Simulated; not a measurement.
**Black phosphorus, bulk modulus B0**

Reference value: 29.8 ± 0.7 GPa (measured, room temperature, no zero-point or thermal correction, sources range from 29.8 to 33.3; as tabulated in Muhammad et al. (2024), arXiv:2307.07533).

| level (code) | value (GPa) | cell (Å³/atom) | difference (%) |
|---|---|---|---|
| PBE | 7.4 | 21.34 | -75 |
| PBEsol | 20.3 | 17.92 | -32 |
| r²SCAN | 17.2 | 20.71 | -42 |

Of these levels PBEsol (-32 %) comes nearest. PBE (-75 %) misses by most. All three levels keep the layered orthorhombic structure (Cmce), and none has a dispersion term to bind the layers. PBEsol's relaxed cell has no gap (its bands overlap by 0.38 eV), though black phosphorus is a semiconductor, so its nearer value belongs to a wrong electronic state. PBE and r²SCAN keep a gap.

The measured value isn't corrected to a static lattice, so vibrations enter the comparison. A static lattice is as a rule stiffer than a warm one, by over a tenth in soft solids.  PBE, PBEsol, r²SCAN: the cell comes from a level without a dispersion term, which matters for the spacing of layers, chains or molecules. Each level is taken at its own relaxed cell. Cutoffs differ between the levels. The program's density-functional and Hartree–Fock values are scalar-relativistic unless marked +SOC, with PAW data made under PBE.

Differences are worked out from the printed values.

The program is a first-principles code.
